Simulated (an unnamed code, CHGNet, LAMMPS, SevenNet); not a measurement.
## Vacancy formation energy of bcc Nb: levels of theory against measurement

Reference value: 2.65 ± 0.3 eV (measured, not corrected to a static lattice, monovacancy, sources range from 2.65 to 2.83; as tabulated in Mehl and Papaconstantopoulos (1996), arXiv:mtrl-th/9602003).

```tsv
level (code)	value (eV)	difference (eV)
Morse jacobson2022 (LAMMPS)	5.18	+2.53
CHGNet-r²SCAN (CHGNet)	0.89	-1.76
SevenNet-l3i5 (SevenNet)	2.70	+0.050
UF3 Nb.uf3 (LAMMPS)	2.65	0.00
PBE (unnamed code)	2.81	+0.16
HSE06 (unnamed code)	3.07	+0.42
```

Leaving aside Morse jacobson2022, HSE06, which can be fitted to such values or carry a doubt: Nearest, and too close to rank with a margin of 0.30 eV (twice that across the reference) picked here for doubts on the reference and the settings, and for temperature and zero-point motion: UF3 Nb.uf3 (0.00 eV), SevenNet-l3i5 (+0.050 eV), PBE (+0.16 eV). CHGNet-r²SCAN (-1.76 eV) misses by most.

Sites in the supercell: Morse jacobson2022 128, CHGNet-r²SCAN 128, SevenNet-l3i5 128, UF3 Nb.uf3 128, PBE 54, HSE06 54. Morse jacobson2022: pair potentials favour close packing, so symmetry can be all that holds this lattice. HSE06: the k mesh is coarse. HSE06: hybrids on metals are sensitive to the k mesh and can open a false gap. Each level is taken at its own relaxed cell. The unnamed code's density-functional and Hartree–Fock values are scalar-relativistic unless marked +SOC, with PAW data made under PBE.

Empirical potentials (Morse jacobson2022) are fitted to chosen data, which need not cover the solid at hand: agreement can be built in, and what lay outside the fit can be far off. Machine-learned potentials (CHGNet-r²SCAN, SevenNet-l3i5, UF3 Nb.uf3) are trained on DFT data, which may include these solids.

Differences are worked out from the printed values.

The unnamed code is a program for electronic structure.
